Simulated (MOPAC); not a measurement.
A run for MOPAC: PM7 on NH3 (SMILES N).

```
PM7 1SCF PRECISE CHARGE=0 THREADS=1
H3N

N     -0.41246894 1     0.18904168 1     0.96084620 1
H     -0.35981099 1    -0.69423092 1     0.46676276 1
H     -1.36152978 1     0.53396089 1     0.87454400 1
H      0.19811306 1     0.84359086 1     0.48555377 1
```

Output:

```
*******************************************************************************
 **                                                                           **
 **                              MOPAC v23.2.5                                **
 **                                                                           **
 *******************************************************************************
 ** MOPAC's Digital Object Identifier: https://doi.org/10.5281/zenodo.6511958 **
 **                                                                           **
 ** Please cite the open-source release paper for use of this MOPAC version:  **
 ** J. E. Moussa and J. J. P. Stewart (2026)                                  **
 ** MOPAC: An open-source semiempirical molecular orbital program             **
 ** J. Open Source Softw., 11(119), 8025, https://doi.org/10.21105/joss.08025 **
 *******************************************************************************

                              PM7 CALCULATION RESULTS

 *******************************************************************************
 *  PM7        - The PM7 Hamiltonian to be used
 *
 *
 *
 *                 CHARGE ON SYSTEM = 0
 *
 *
 *
 *  PRECISE    - TIGHTER CRITERIA TO BE USED
 *  1SCF       - DO 1 SCF AND THEN STOP
 *  THREADS=1  - MULTI-THREADING NOT USED
 *  T=         - A TIME OF 172800.0 SECONDS REQUESTED
 *  DUMP=N     - RESTART FILE WRITTEN EVERY 7200.0 SECONDS REQUESTED
 *******************************************************************************
PM7 1SCF PRECISE CHARGE=0 THREADS=1
 H3N

   ATOM   CHEMICAL          X               Y               Z
  NUMBER   SYMBOL      (ANGSTROMS)     (ANGSTROMS)     (ANGSTROMS)

     1       N         -0.41246894  *   0.18904168  *   0.96084620  *
     2       H         -0.35981099  *  -0.69423092  *   0.46676276  *
     3       H         -1.36152978  *   0.53396089  *   0.87454400  *
     4       H          0.19811306  *   0.84359086  *   0.48555377  *



          CARTESIAN COORDINATES

    NO.       ATOM           X           Y           Z

     1         N         -0.4125      0.1890      0.9608
     2         H         -0.3598     -0.6942      0.4668
     3         H         -1.3615      0.5340      0.8745
     4         H          0.1981      0.8436      0.4856

 General Reference for PM7:
 "Optimization of Parameters for Semiempirical Methods VI: More Modifications to the
 NDDO Approximations and Re-optimization of Parameters", J. J. P. Stewart, J. Mol. Mod., 1:32, 19 (2013)
 https://link.springer.com/article/10.1007/s00894-012-1667-x

           Empirical Formula: H3 N  =     4 atoms



      MOLECULAR POINT GROUP   :   C3v


      RHF CALCULATION, NO. OF DOUBLY OCCUPIED LEVELS = 4


 -------------------------------------------------------------------------------
 PM7 1SCF PRECISE CHARGE=0 THREADS=1
 H3N



     1SCF WAS SPECIFIED, SO BFGS WAS NOT USED
     SCF FIELD WAS ACHIEVED


                              PM7 CALCULATION
                                                       MOPAC v23.2.5 Linux




          FINAL HEAT OF FORMATION =         -3.85379 KCAL/MOL =     -16.12426 KJ/MOL


          COSMO AREA              =         47.81 SQUARE ANGSTROMS
          COSMO VOLUME            =         30.13 CUBIC ANGSTROMS

          IONIZATION POTENTIAL    =         10.351379 EV
          HOMO LUMO ENERGIES (EV) =        -10.351  4.511
          NO. OF FILLED LEVELS    =          4
          MOLECULAR WEIGHT        =         17.0304         POINT GROUP:  C3v

          MOLECULAR DIMENSIONS (Angstroms)

            Atom       Atom       Distance
            H     4    H     3     1.63697
            H     2    H     3     1.41684
            N     1    H     2     0.36661


          SCF CALCULATIONS        =          1





   ATOM   CHEMICAL          X               Y               Z
  NUMBER   SYMBOL      (ANGSTROMS)     (ANGSTROMS)     (ANGSTROMS)

     1       N         -0.41246894  *   0.18904168  *   0.96084620  *
     2       H         -0.35981099  *  -0.69423092  *   0.46676276  *
     3       H         -1.36152978  *   0.53396089  *   0.87454400  *
     4       H          0.19811306  *   0.84359086  *   0.48555377  *

                             CARTESIAN COORDINATES

   1    N       -0.412468940     0.189041680     0.960846200
   2    H       -0.359810990    -0.694230920     0.466762760
   3    H       -1.361529780     0.533960890     0.874544000
   4    H        0.198113060     0.843590860     0.485553770


           Empirical Formula: H3 N  =     4 atoms



      MOLECULAR POINT GROUP   :   C3v


                  EIGENVALUES
 -35.44771 -16.01851 -16.01300 -10.35138   4.51065   6.69823   6.70102


              NET ATOMIC CHARGES AND DIPOLE CONTRIBUTIONS

  ATOM NO.   TYPE          CHARGE      No. of ELECS.   s-Pop       p-Pop
    1          N          -0.704828        5.7048     1.64234     4.06249
    2          H           0.234865        0.7651     0.76513
    3          H           0.235024        0.7650     0.76498
    4          H           0.234940        0.7651     0.76506
 DIPOLE           X         Y         Z       TOTAL
 POINT-CHG.    -0.323     0.132    -1.191     1.241
 HYBRID        -0.292     0.119    -1.077     1.122
 SUM           -0.615     0.250    -2.268     2.363


          ATOMIC ORBITAL ELECTRON POPULATIONS

     Atom    s        px        py        pz
    1  N   1.64234   1.22536   1.19814   1.63899
    2  H   0.76513
    3  H   0.76498
    4  H   0.76506

 **********************
 *                    *
 * JOB ENDED NORMALLY *
 *                    *
 **********************




 == MOPAC DONE ==
```

The run finished.

Cost: roughly 0.020 core-seconds.
